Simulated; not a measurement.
**Question.** PbF$_{2}$ (fluorite, Fm-3m) is relaxed with plane-wave PAW LDA. What lattice parameters of the conventional cell result?

**Answer.** a = 5.811 Å.

**Question.** Is it a metal or does it have a gap at this level?

**Answer.** A gap of 4.25 eV, indirect.

Measured, for comparison: a (Å) 5.940 [temperature not stated; as given in E. Cadelano, G. Cappellini, The European Physical Journal B (2011), arXiv:1107.5962] against 5.811. The calculation is for a static lattice.

Symmetry was held in the LDA relaxation; phonons on a q-mesh show no instability. Spin–orbit coupling is left out wherever it is not named.

Potentials: the later of the program's two PAW sets.
